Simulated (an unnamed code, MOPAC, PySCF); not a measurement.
**How well does each level of theory give the bulk modulus B0 of zinc-blende BP?**

Reference value: 176 GPa (measured, 0 K, zero-point effect removed, our sources range from 168 to 176; as tabulated in Goldzak et al. (2022), arXiv:2208.04865).

```csv
level (code),value (GPa),cell (Å³/atom)
MNDO semi-empirical Hartree-Fock (MOPAC),303,10.20
LDA (unnamed code),176,11.32
PBE (unnamed code),162,11.76
PBE-D4 (unnamed code),171,11.42
PBEsol-D3(BJ) (unnamed code),176,11.30
r²SCAN+rVV10 (unnamed code),171,11.63
B3LYP (VWN-RPA form) (unnamed code),162,11.86
r²SCANh (unnamed code),173,11.61
Hartree–Fock (unnamed code),175,12.04
MP2 (PySCF),(withheld),11.29
CCSD (PySCF),176 ± 5,11.46
CCSD(T) (PySCF),174 ± 5,11.50
```

Some entries are withheld; supply them.


- MP2 (PySCF), value (GPa): 184 ± 6

Errors against the reference: MNDO semi-empirical Hartree-Fock (MOPAC) +72 %, LDA 0.0 %, PBE -8.0 %, PBE-D4 -2.8 %, PBEsol-D3(BJ) 0.0 %, r²SCAN+rVV10 -2.8 %, B3LYP (VWN-RPA form) -8.0 %, r²SCANh -1.7 %, Hartree–Fock -0.6 %, MP2 +4.5 %, CCSD 0.0 %, CCSD(T) -1.1 %.

Once the reference is moved by up to 4.8 % (a margin picked here for doubts on the reference and the settings) and values within 1.7 % count as equal, the nearest can be LDA (0.0 %), PBEsol-D3(BJ) (0.0 %), CCSD (0.0 %), Hartree–Fock (-0.6 %), CCSD(T) (-1.1 %), r²SCANh (-1.7 %), PBE-D4 (-2.8 %), r²SCAN+rVV10 (-2.8 %), MP2 (+4.5 %), PBE (-8.0 %) or B3LYP (VWN-RPA form) (-8.0 %). Farthest off among them: MNDO semi-empirical Hartree-Fock (MOPAC) (+72 %). Within 15 %: LDA, PBE, PBE-D4, PBEsol-D3(BJ), r²SCAN+rVV10, B3LYP (VWN-RPA form), r²SCANh, Hartree–Fock, MP2, CCSD, CCSD(T).

A ± on a computed value is a rough bar: the spread of its extrapolation, a floor set from checks against published values, or a statistical error. MNDO semi-empirical Hartree-Fock (MOPAC): the method was fitted mainly to molecules. MNDO semi-empirical Hartree-Fock (MOPAC): the run uses a supercell at the zone centre in place of a k mesh. Each level is taken at its own relaxed cell. Cutoffs and k meshes differ between the levels. The unnamed code's density-functional and Hartree–Fock values are scalar-relativistic unless marked +SOC, with PAW data made under PBE.

Differences are worked out from the printed values.

The unnamed code is a quantum-chemistry and plane-wave program.
